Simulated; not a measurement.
Problem. V (bcc (W type), Im-3m) is relaxed with DFT-PBE with PAW potentials. What lattice parameters of the conventional cell result?

Solution. a = 2.996 Å.

Measured, for comparison: a (Å) 3.021 [static lattice; 0 K; as given in Daniel Mejia-Rodriguez, S. B. Trickey, Physical review. B. (2018), arXiv:1807.09216] against 2.996. The calculation is for a static lattice.

The PBE relaxation kept the symmetry of its start. The workflow began spin-polarised and lost its moments.

Potentials: the later of the program's two PAW sets.
